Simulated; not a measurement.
### Question
Te (trigonal Se type, space group No. 152) is relaxed with plane-wave PAW LDA. What lattice parameters of the conventional cell result?

### Answer
a = 4.278 Å, c = 5.928 Å.

### Question
Give the free coordinates with the occupied sites.

### Answer
In one choice of origin and axes:

| atom | site | symmetry | x | y | z |
|---|---|---|---|---|---|
| Te | 3a | .2. | 0.7137 | 0.7137 | 0.0000 |

### Question
Is it a metal or does it have a gap at this level?

### Answer
No gap at this level.

Measured, for comparison: gap (eV) 0.33 [compiled measured gap; temperature not stated; as given in Manish Kothakonda, Aaron D. Kaplan, Eric B. Isaacs et al., ACS Materials Au (2022), arXiv:2208.02841] against 0.00 (no spin–orbit coupling). The calculation is for a static lattice.

Space group P3_121 (trigonal Se type). Symmetry was held in the LDA relaxation. A crystal of weakly bound chains computed without a dispersion correction: the cell and the soft elastic constants depend strongly on that. Scalar-relativistic: spin–orbit coupling is off unless named, which matters more the heavier the elements.

Potentials: the later of the program's two PAW sets.
